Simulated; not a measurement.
# SiPH3+ (doublet): one geometry, many settings

What do other methods and options give for SiPH3+ (doublet) at this geometry, and how long do they take?

Program: an electronic-structure code, Gaussian basis. Level of theory: the settings change from run to run. These are calculated values, not measurements.

30 further runs of the same task are left out: 2 for a known fault of the program, 11 that didn't finish, 17 set aside as unsound or not needed. Runs told in other sessions of the task aren't counted.

## (1) The geometry

The geometry is a PBE0/def2-TZVP stationary point (not a proven minimum) of the parent state, kept for this charge and spin.

5 atoms, charge 1, spin multiplicity 2.

Atoms are counted from 1 here; the program's logs count them from 0.

Bond lengths: Si1–P2 2.245 Å, Si1–H3 1.489 Å, Si1–H4 1.489 Å, Si1–H5 1.489 Å. Angles: P2–Si1–H3 110.2°, P2–Si1–H4 110.2°, P2–Si1–H5 110.2°, H3–Si1–H4 108.7°, H3–Si1–H5 108.7°, H4–Si1–H5 108.7°.

## (2) BCCD on ROHF/def2-SVP

Input file in.yaml:

```yaml
crystal:
  periodic: [false, false, false]
  atoms:
    - {symbol: Si, position_ang: [-1.095022, -0.008048, 0.002339]}
    - {symbol: P, position_ang: [1.149978, 0.008452, -0.002457]}
    - {symbol: H, position_ang: [-1.619119, 1.385319, 0.005761]}
    - {symbol: H, position_ang: [-1.601124, -0.712390, 1.212266]}
    - {symbol: H, position_ang: [-1.606323, -0.708402, -1.207717]}
basis:
  gaussian: {orbitals: def2-SVP, fitting: {mean_field: def2-universal-jkfit}}
total_charge: 1
magnetization: {spin_polarized: false, initial_magnetization: 1}
correlation: {method: bccd, electrons: outside_noble_gas, diis_vectors: 4}
accuracy: high
scf: {lower_state_search: off}
```

The run is started by

```console
dft run in.yaml --threads 1 --pin off --events-out ev --progress --plain --max-ram 2393MiB
```

What it wrote:

```text
Functional definition: HF
  name "HF"
  cite "Fock, Z. Phys. 61, 126 (1930) doi:10.1007/BF01340294"
  parent pbe
  exchange = exact_x
  correlation = 0
these checks for a lower state are left out or cut short: stability, starts, cluster_reference, orbital_swaps, neighbouring_geometries, increment
310 factors; integrals over basis functions are off by at most 3.6e-1 eV
mean field evaluation 1: about -17164.7449 eV, gradient 1.4e1 eV
mean field evaluation 2: about -17165.8723 eV, gradient 4.6e0 eV
mean field evaluation 4: about -17166.0354 eV, gradient 3.6e-1 eV
mean field evaluation 8: about -17166.0373 eV, gradient 1.9e-8 eV
mean field -17166.03734554 eV, -630.8402368904 hartree, gradient 1.9e-8 eV, S^2 0.750000; 0 other end points of the search recorded, 0 dependent functions left out
10 core orbitals not correlated: weight in the atoms' cores, before any rotation towards them, 1.000 or more for the frozen orbitals, at most 0.000 for the correlated occupied ones
reference -17166.03734554 eV, -630.8402368904 hartree; 6, 5 occupied and 35, 36 virtual orbitals, 310 factors
second order -4.61523889 eV of doubles, -0.07193042 eV of singles
cycle   1  -5.58328175 eV  change   -8.9e-1 eV  update   8.2e-2
cycle   2  -5.91247751 eV  change   -3.3e-1 eV  update   3.3e-2
cycle   3  -5.95293601 eV  change   -4.0e-2 eV  update   1.8e-2
cycle   4  -5.94828285 eV  change    4.7e-3 eV  update   9.0e-3
cycle   5  -5.94435512 eV  change    3.9e-3 eV  update   4.3e-3
cycle   6  -5.94218226 eV  change    2.2e-3 eV  update   1.6e-3
cycle   7  -5.94198196 eV  change    2.0e-4 eV  update   6.7e-4
cycle   8  -5.94209124 eV  change   -1.1e-4 eV  update   3.6e-4
cycle   9  -5.94242814 eV  change   -3.4e-4 eV  update   2.2e-4
cycle  10  -5.94247454 eV  change   -4.6e-5 eV  update   1.4e-4
cycle  11  -5.94247928 eV  change   -4.7e-6 eV  update   7.8e-5
cycle  12  -5.94244111 eV  change    3.8e-5 eV  update   4.5e-5
cycle  13  -5.94242525 eV  change    1.6e-5 eV  update   2.5e-5
cycle  14  -5.94242031 eV  change    4.9e-6 eV  update   1.6e-5
cycle  15  -5.94242061 eV  change   -3.0e-7 eV  update   9.5e-6
cycle  16  -5.94242436 eV  change   -3.8e-6 eV  update   5.2e-6
cycle  17  -5.94242421 eV  change    1.5e-7 eV  update   2.8e-6
cycle  18  -5.94242452 eV  change   -3.2e-7 eV  update   1.8e-6
cycle  19  -5.94242411 eV  change    4.1e-7 eV  update   1.3e-6
cycle  20  -5.94242400 eV  change    1.1e-7 eV  update   7.0e-7
cycle  21  -5.94242382 eV  change    1.8e-7 eV  update   4.9e-7
cycle  22  -5.94242379 eV  change    3.2e-8 eV  update   3.2e-7
cycle  23  -5.94242384 eV  change   -5.8e-8 eV  update   1.9e-7
cycle  24  -5.94242387 eV  change   -2.8e-8 eV  update   1.4e-7
cycle  25  -5.94242392 eV  change   -5.2e-8 eV  update   9.8e-8
cycle  26  -5.94242390 eV  change    2.3e-8 eV  update   6.6e-8
cycle  27  -5.94242391 eV  change   -5.6e-9 eV  update   4.3e-8
cycle  28  -5.94242389 eV  change    1.7e-8 eV  update   3.4e-8
cycle  29  -5.94242398 eV  change   -8.8e-8 eV  update   8.4e-8
cycle  30  -5.94242401 eV  change   -3.5e-8 eV  update   4.4e-8
cycle  31  -5.94242404 eV  change   -2.2e-8 eV  update   2.1e-8
cycle  32  -5.94242404 eV  change   -7.9e-9 eV  update   1.0e-8
cycle  33  -5.94242404 eV  change  -2.7e-10 eV  update   5.4e-9
cycle  34  -5.94242404 eV  change  -5.8e-11 eV  update   2.3e-9
cycle  35  -5.94242404 eV  change   3.8e-10 eV  update   1.2e-9
Total energy: -17171.97976958 eV, -631.0586169461 hartree
Checks for a lower state left out: stability, starts, cluster_reference, orbital_swaps, neighbouring_geometries, increment
```

Wall time 1.7 s (1 thread of Arm Neoverse V1, shared host).

From the report: correlation -5.9424 eV; largest double amplitude 0.07.

## (3) NEVPT2(5,5)/cc-pVDZ

in.yaml, as its differences from that of step 2:

```diff
@@ -9,7 +9,6 @@
 basis:
-  gaussian: {orbitals: def2-SVP, fitting: {mean_field: def2-universal-jkfit}}
+  gaussian: {orbitals: cc-pVDZ}
 total_charge: 1
 magnetization: {spin_polarized: false, initial_magnetization: 1}
-correlation: {method: bccd, electrons: outside_noble_gas, diis_vectors: 4}
+correlation: {method: sc_nevpt2, electrons: valence, active_space: {window: {electrons: 5, orbitals: 5}}}
 accuracy: high
-scf: {lower_state_search: off}
```

The command is unchanged.

What it wrote:

```text
Functional definition: HF
  name "HF"
  cite "Fock, Z. Phys. 61, 126 (1930) doi:10.1007/BF01340294"
  parent pbe
  exchange = exact_x
  correlation = 0
1133 factors; integrals over basis functions are off by at most 3.6e-9 eV
mean field evaluation 1: about -17170.2207 eV, gradient 1.4e1 eV
mean field evaluation 2: about -17170.2333 eV, gradient 1.4e1 eV
mean field evaluation 4: about -17171.5315 eV, gradient 1.7e0 eV
mean field evaluation 8: about -17171.5593 eV, gradient 1.2e-1 eV
mean field evaluation 16: about -17171.5595 eV, gradient 1.9e-8 eV
mean field evaluation 32: about -17171.5595 eV, gradient 1.2e-2 eV
mean field evaluation 64: about -17171.5595 eV, gradient 8.4e-3 eV
mean field evaluation 96: about -17171.5595 eV, gradient 8.4e-7 eV
mean field -17171.55946882 eV, -631.0431711782 hartree, gradient 1.9e-8 eV, S^2 0.750000; 6 other end points of the search recorded, 0 dependent functions left out
reference -17171.55946882 eV, -631.0431711782 hartree; 16, 15 occupied and 35, 36 virtual orbitals, 1133 factors
state -17172.48093330 eV, -631.0770343732 hartree
state -17172.48093330 eV, -631.0770343732 hartree; corrected -17176.36435199 eV, -631.2197473778 hartree
state -17172.36455025 eV, -631.0727573751 hartree
state -17172.36455025 eV, -631.0727573751 hartree; corrected -17176.25361025 eV, -631.2156776938 hartree
state -17172.48093330 eV, -631.0770343732 hartree; corrected -17176.36435199 eV, -631.2197473778 hartree
state -17172.44846022 eV, -631.0758410094 hartree
state -17172.44846022 eV, -631.0758410094 hartree; corrected -17176.36358882 eV, -631.2197193318 hartree
state -17172.48093330 eV, -631.0770343732 hartree; corrected -17176.36435199 eV, -631.2197473778 hartree
state -17172.44846602 eV, -631.0758412228 hartree
state -17172.44846602 eV, -631.0758412228 hartree; corrected -17176.36490927 eV, -631.2197678573 hartree
state -17172.44846602 eV, -631.0758412228 hartree; corrected -17176.36490927 eV, -631.2197678573 hartree
the orbitals are reached from a further start. From the first start the search ends at -17172.48084869 eV, -631.0770312638 hartree
WARN: the results are in doubt because another end's mean lies 0.032 eV lower, and its corrected mean 0.001 eV higher
Total energy: -17176.36490927 eV, -631.2197678573 hartree
In doubt: another end's mean lies 0.032 eV lower, and its corrected mean 0.001 eV higher
```

It took 21 s on 1 thread of Arm Neoverse V1, shared host.

From the report: 52 determinants; active occupations 1.99, 1.93, 1.00, 0.06, 0.02. The program marks this result as in doubt; its last lines say why.

## (4) CCSD on UHF/cc-pVDZ

in.yaml, as its differences from that of step 3:

```diff
@@ -9,6 +9,5 @@
 basis:
-  gaussian: {orbitals: cc-pVDZ}
+  gaussian: {orbitals: cc-pVDZ, point_charges: [{charge: -1.00, position_ang: [5.767, -0.623, 0.452]}]}
 total_charge: 1
-magnetization: {spin_polarized: false, initial_magnetization: 1}
-correlation: {method: sc_nevpt2, electrons: valence, active_space: {window: {electrons: 5, orbitals: 5}}}
-accuracy: high
+magnetization: {spin_polarized: true, initial_magnetization: 1}
+correlation: {method: ccsd, electrons: outside_noble_gas}
```

Launched as before.

What it wrote:

```text
Functional definition: HF
  name "HF"
  cite "Fock, Z. Phys. 61, 126 (1930) doi:10.1007/BF01340294"
  parent pbe
  exchange = exact_x
  correlation = 0
503 factors; integrals over basis functions are off by at most 1.0e-3 eV
mean field evaluation 1: about -17172.7370 eV, gradient 1.2e1 eV
mean field evaluation 2: about -17172.7399 eV, gradient 1.2e1 eV
mean field evaluation 4: about -17174.3459 eV, gradient 1.4e0 eV
mean field evaluation 8: about -17174.3851 eV, gradient 3.6e-2 eV
mean field evaluation 16: about -17174.3852 eV, gradient 2.4e-3 eV
mean field evaluation 32: about -17174.3810 eV, gradient 3.0e-1 eV
mean field evaluation 64: about -17174.5465 eV, gradient 4.5e-2 eV
mean field evaluation 96: about -17174.5265 eV, gradient 5.3e-1 eV
mean field evaluation 128: about -17174.3586 eV, gradient 1.3e0 eV
mean field evaluation 160: about -17174.5388 eV, gradient 2.1e-2 eV
mean field evaluation 192: about -17174.5401 eV, gradient 5.6e-2 eV
mean field evaluation 224: about -17174.3345 eV, gradient 7.2e-1 eV
mean field evaluation 256: about -17174.3827 eV, gradient 1.1e-1 eV
mean field evaluation 288: about -17173.6412 eV, gradient 1.4e-2 eV
mean field evaluation 320: about -17171.9649 eV, gradient 8.2e0 eV
mean field evaluation 352: about -17173.7265 eV, gradient 3.7e-4 eV
mean field evaluation 384: about -17173.6466 eV, gradient 1.1e0 eV
mean field evaluation 416: about -17171.4853 eV, gradient 4.5e0 eV
mean field evaluation 448: about -17172.1265 eV, gradient 4.3e-4 eV
mean field evaluation 480: about -17169.5087 eV, gradient 2.4e0 eV
mean field evaluation 512: about -17171.5435 eV, gradient 1.0e1 eV
mean field evaluation 544: about -17174.3815 eV, gradient 3.0e-2 eV
mean field evaluation 576: about -17173.6398 eV, gradient 2.9e-1 eV
mean field evaluation 608: about -17174.3839 eV, gradient 1.6e-1 eV
mean field -17174.54669002 eV, -631.1529495323 hartree, gradient 2.5e-6 eV, S^2 1.275031; 16 other end points of the search recorded, 0 dependent functions left out
determinant -17174.54669002 eV, -631.1529495323 hartree, with singles and doubles -17180.18474275 eV, -631.3601441485 hartree
determinant -17174.54313515 eV, -631.1528188933 hartree, with singles and doubles -17180.18386140 eV, -631.3601117595 hartree
determinant -17174.54272701 eV, -631.1528038945 hartree, with singles and doubles -17180.18162704 eV, -631.3600296484 hartree
determinant -17174.52966801 eV, -631.1523239849 hartree, with singles and doubles -17180.18005592 eV, -631.3599719108 hartree
determinant -17174.38544916 eV, -631.1470240400 hartree, with singles and doubles -17180.26770739 eV, -631.3631930430 hartree
determinant -17173.72646033 eV, -631.1228066473 hartree, with singles and doubles -17179.24815205 eV, -631.3257250751 hartree
determinant -17173.64121611 eV, -631.1196739799 hartree, with singles and doubles -17179.23276782 eV, -631.3251597153 hartree
determinant -17173.64084668 eV, -631.1196604035 hartree, with singles and doubles -17179.23235304 eV, -631.3251444722 hartree
determinant -17172.12652624 eV, -631.0640101540 hartree, with singles and doubles -17178.04345017 eV, -631.2814530978 hartree
determinant -17174.54669002 eV, -631.1529495323 hartree, with singles and doubles -17180.24634618 eV, -631.3624080329 hartree
determinant -17174.54313515 eV, -631.1528188933 hartree, with singles and doubles -17180.24539527 eV, -631.3623730875 hartree
determinant -17174.54272701 eV, -631.1528038945 hartree, with singles and doubles -17180.24309428 eV, -631.3622885277 hartree
determinant -17174.52966801 eV, -631.1523239849 hartree, with singles and doubles -17180.24472994 eV, -631.3623486372 hartree
determinant -17174.38544916 eV, -631.1470240400 hartree, with singles and doubles -17180.26792329 eV, -631.3632009770 hartree
mean field evaluation 640: about -17174.3854 eV, gradient 2.5e-6 eV
10 core orbitals not correlated: weight in the atoms' cores, before any rotation towards them, 1.000 or more for the frozen orbitals, at most 0.000 for the correlated occupied ones
reference -17174.38544916 eV, -631.1470240400 hartree; 6, 5 occupied and 35, 36 virtual orbitals, 503 factors
second order -4.57992813 eV of doubles, -0.00000000 eV of singles
cycle   1  -5.88247602 eV  change   -1.9e-6 eV  update   5.9e-6
Total energy: -17180.26792518 eV, -631.3632010464 hartree
```

Wall time 22 s (1 thread of Arm Neoverse V1, shared host).

From the report: ⟨S²⟩ of the determinant 0.762 (pure doublet: 0.75); correlation -5.8825 eV; T1 0.022; largest double amplitude 0.08.

## (5) CASSCF(1,3)/STO-3G

in.yaml, as its differences from that of step 4:

```diff
@@ -9,5 +9,5 @@
 basis:
-  gaussian: {orbitals: cc-pVDZ, point_charges: [{charge: -1.00, position_ang: [5.767, -0.623, 0.452]}]}
+  gaussian: {orbitals: STO-3G, point_charges: [{charge: -0.50, position_ang: [6.117, 0.220, 0.188]}]}
 total_charge: 1
-magnetization: {spin_polarized: true, initial_magnetization: 1}
-correlation: {method: ccsd, electrons: outside_noble_gas}
+magnetization: {spin_polarized: false, initial_magnetization: 1}
+correlation: {active_space: {window: {electrons: 1, orbitals: 3}}}
```

Same command.

What it wrote:

```text
Functional definition: HF
  name "HF"
  cite "Fock, Z. Phys. 61, 126 (1930) doi:10.1007/BF01340294"
  parent pbe
  exchange = exact_x
  correlation = 0
225 factors; integrals over basis functions are off by at most 3.4e-5 eV
mean field evaluation 1: about -16980.6168 eV, gradient 9.4e0 eV
mean field evaluation 2: about -16980.6283 eV, gradient 9.4e0 eV
mean field evaluation 4: about -16981.2370 eV, gradient 5.4e-1 eV
mean field evaluation 8: about -16981.2398 eV, gradient 1.2e-3 eV
mean field evaluation 16: about -16981.2398 eV, gradient 1.6e-4 eV
mean field evaluation 32: about -16981.2397 eV, gradient 1.5e-3 eV
mean field evaluation 64: about -16981.2397 eV, gradient 8.2e-5 eV
mean field evaluation 96: about -16981.2398 eV, gradient 1.1e-2 eV
mean field -16981.23975696 eV, -624.0490507704 hartree, gradient 1.2e-6 eV, S^2 0.750000; 4 other end points of the search recorded, 0 dependent functions left out
reference -16981.23975696 eV, -624.0490507704 hartree; 16, 15 occupied and 5, 6 virtual orbitals, 225 factors
state -16981.23975696 eV, -624.0490507704 hartree
Total energy: -16981.23975696 eV, -624.0490507704 hartree
```

Wall time 0.67 s (1 thread of Arm Neoverse V1, shared host).

From the report: 3 determinants; active occupations 1.00, 0.00, 0.00. With so small a space the active step adds no correlation: the energy is the mean field's.

(Continued in part 2 of 2.)
